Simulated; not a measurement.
We consider CdCl₂ (R-3m, No. 166), described by r²SCAN0 (PAW).

Settings: plane-wave cutoff 520 eV, 8×8×8 k mesh, Fermi–Dirac smearing 0.01 eV, scalar-relativistic PAW data made under PBE.

Cell (relaxed with PBEsol):

```yaml
crystal:
  lattice:
    - [1.91034, 1.10294, 6.24767]
    - [-1.91034, 1.10294, 6.24767]
    - [0.00000, -2.20587, 6.24767]
  atoms:
    - { symbol: Cd, position: [0.00000, 0.00000, 0.00000] }
    - { symbol: Cl, position: [0.74277, 0.74277, 0.74277] }
    - { symbol: Cl, position: [0.25723, 0.25723, 0.25723] }
```

Q: What does this level give for the band gap and smallest direct gap on the k points sampled?

A: 
band gap: 6.26 eV (on the SCF k mesh)
smallest direct gap on the k points sampled: 6.31 eV

Measured, for comparison: band gap 5.7 eV (temperature not stated, not corrected to a static lattice, compiled measured gap; kind and temperature not stated; as tabulated in Kothakonda et al. (2022), arXiv:2208.02841).

Note: cell and atoms aren't relaxed at this level (largest force component 0.07 eV/Å, pressure 0.7 GPa); the cell has widely spaced layers and the level no dispersion term, so their spacing and the moduli can rest on weak binding.

Spin–orbit coupling is not included.
